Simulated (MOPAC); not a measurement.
Input file for MOPAC: AM1 on SO2 (SMILES O=S=O).

```
AM1 1SCF PRECISE CHARGE=0 THREADS=1
O2S

O     -1.17500436 1    -0.65455049 1     3.17745050 1
S      0.17728022 1    -0.17179924 1     3.29820406 1
O      0.37704918 1     1.24950070 1     3.42586536 1
```

Output:

```
*******************************************************************************
 **                                                                           **
 **                              MOPAC v23.2.5                                **
 **                                                                           **
 *******************************************************************************
 ** MOPAC's Digital Object Identifier: https://doi.org/10.5281/zenodo.6511958 **
 **                                                                           **
 ** Please cite the open-source release paper for use of this MOPAC version:  **
 ** J. E. Moussa and J. J. P. Stewart (2026)                                  **
 ** MOPAC: An open-source semiempirical molecular orbital program             **
 ** J. Open Source Softw., 11(119), 8025, https://doi.org/10.21105/joss.08025 **
 *******************************************************************************

                              AM1 CALCULATION RESULTS

 *******************************************************************************
 *  AM1        - The AM1 Hamiltonian to be used
 *
 *
 *
 *                 CHARGE ON SYSTEM = 0
 *
 *
 *
 *  PRECISE    - TIGHTER CRITERIA TO BE USED
 *  1SCF       - DO 1 SCF AND THEN STOP
 *  THREADS=1  - MULTI-THREADING NOT USED
 *  T=         - A TIME OF 172800.0 SECONDS REQUESTED
 *  DUMP=N     - RESTART FILE WRITTEN EVERY 7200.0 SECONDS REQUESTED
 *******************************************************************************
AM1 1SCF PRECISE CHARGE=0 THREADS=1
 O2S

   ATOM   CHEMICAL          X               Y               Z
  NUMBER   SYMBOL      (ANGSTROMS)     (ANGSTROMS)     (ANGSTROMS)

     1       O         -1.17500436  *  -0.65455049  *   3.17745050  *
     2       S          0.17728022  *  -0.17179924  *   3.29820406  *
     3       O          0.37704918  *   1.24950070  *   3.42586536  *



          CARTESIAN COORDINATES

    NO.       ATOM           X           Y           Z

     1         O         -1.1750     -0.6546      3.1775
     2         S          0.1773     -0.1718      3.2982
     3         O          0.3770      1.2495      3.4259

  O: (AM1): M.J.S. DEWAR ET AL, J. AM. CHEM. SOC. 107 3902-3909 (1985)
  S: (AM1): M.J.S. DEWAR, Y-C YUAN, INORGANIC CHEMISTRY, 29, 3881:3890,  (1990)

           Empirical Formula: O2 S  =     3 atoms



      MOLECULAR POINT GROUP   :   C2v


      RHF CALCULATION, NO. OF DOUBLY OCCUPIED LEVELS = 9


 -------------------------------------------------------------------------------
 AM1 1SCF PRECISE CHARGE=0 THREADS=1
 O2S



     1SCF WAS SPECIFIED, SO BFGS WAS NOT USED
     SCF FIELD WAS ACHIEVED


                              AM1 CALCULATION
                                                       MOPAC v23.2.5 Linux




          FINAL HEAT OF FORMATION =        -44.00627 KCAL/MOL =    -184.12224 KJ/MOL


          COSMO AREA              =         75.14 SQUARE ANGSTROMS
          COSMO VOLUME            =         57.52 CUBIC ANGSTROMS

          IONIZATION POTENTIAL    =         10.274583 EV
          HOMO LUMO ENERGIES (EV) =        -10.275 -1.209
          NO. OF FILLED LEVELS    =          9
          MOLECULAR WEIGHT        =         64.0588         POINT GROUP:  C2v

          MOLECULAR DIMENSIONS (Angstroms)

            Atom       Atom       Distance
            O     3    O     1     2.46901
            S     2    O     1     0.74317
            O     1    O     3     0.00000


          SCF CALCULATIONS        =          1





   ATOM   CHEMICAL          X               Y               Z
  NUMBER   SYMBOL      (ANGSTROMS)     (ANGSTROMS)     (ANGSTROMS)

     1       O         -1.17500436  *  -0.65455049  *   3.17745050  *
     2       S          0.17728022  *  -0.17179924  *   3.29820406  *
     3       O          0.37704918  *   1.24950070  *   3.42586536  *

                             CARTESIAN COORDINATES

   1    O       -1.175004360    -0.654550490     3.177450500
   2    S        0.177280220    -0.171799240     3.298204060
   3    O        0.377049180     1.249500700     3.425865360


           Empirical Formula: O2 S  =     3 atoms



      MOLECULAR POINT GROUP   :   C2v


                  EIGENVALUES
 -37.54024 -36.75630 -19.85797 -16.99766 -16.80381 -16.07911 -12.89697 -12.39412
 -10.27458  -1.20945   1.59757   2.31448


              NET ATOMIC CHARGES AND DIPOLE CONTRIBUTIONS

  ATOM NO.   TYPE          CHARGE      No. of ELECS.   s-Pop       p-Pop
    1          O          -0.725156        6.7252     1.93399     4.79117
    2          S           1.450312        4.5497     1.71954     2.83015
    3          O          -0.725156        6.7252     1.93399     4.79117
 DIPOLE           X         Y         Z       TOTAL
 POINT-CHG.     4.014    -3.269    -0.024     5.177
 HYBRID        -1.328     1.082     0.008     1.713
 SUM            2.686    -2.187    -0.016     3.464


          ATOMIC ORBITAL ELECTRON POPULATIONS

     Atom    s        px        py        pz
    1  O   1.93399   1.45134   1.77475   1.56507
    2  S   1.71954   1.02045   0.94336   0.86633
    3  O   1.93399   1.85628   1.37021   1.56468

 **********************
 *                    *
 * JOB ENDED NORMALLY *
 *                    *
 **********************




 == MOPAC DONE ==
```

The run finished.

Cost: about 0.020 core-seconds (a rough figure).
